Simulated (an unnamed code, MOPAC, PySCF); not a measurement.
## How well does each level of theory give the lattice parameter a of zinc-blende InP?

Reference value: 5.858 Å (measured, static lattice: zero-point anharmonic expansion removed; as tabulated in Mejia-Rodriguez and Trickey (2018), arXiv:1807.09216).

What do PM6 semi-empirical Hartree-Fock (MOPAC), PBE, PBE0, MP2, CCSD give, and how far is each from the reference?


```
level (code)                                value (Å)  error (%)
---------------------------------------  ------------  ---------
PM6 semi-empirical Hartree-Fock (MOPAC)         5.599      -4.42
PBE (unnamed code)                                    5.959      +1.72
PBE0 (unnamed code)                                   5.895      +0.63
MP2 (PySCF)                              5.966 ± 0.02      +1.84
CCSD (PySCF)                             5.976 ± 0.02      +2.01
```

Of the ranked levels PBE0 (+0.63 %) comes nearest. Among them PM6 semi-empirical Hartree-Fock (MOPAC) (-4.42 %) misses by most. Every ranked level misses the reference by more than 0.3 %. Even the nearest is off by 0.63 %.

A ± on a computed value is a rough bar: the spread of its extrapolation, a floor set from checks against published values, or a statistical error. The MP2 and CCSD runs use pseudopotentials and leave the In 4d shell out of the correlation; their bars don't cover the errors from this, so their misses aren't those of the methods alone. PM6 semi-empirical Hartree-Fock (MOPAC): the method was fitted mainly to molecules. PM6 semi-empirical Hartree-Fock (MOPAC): the run uses a supercell at the zone centre in place of a k mesh. Cutoffs and k meshes differ between the levels. The unnamed code's density-functional and Hartree–Fock values are scalar-relativistic unless marked +SOC, with PAW data made under PBE.

Differences are worked out from the printed values.

The unnamed code is an electronic-structure program.
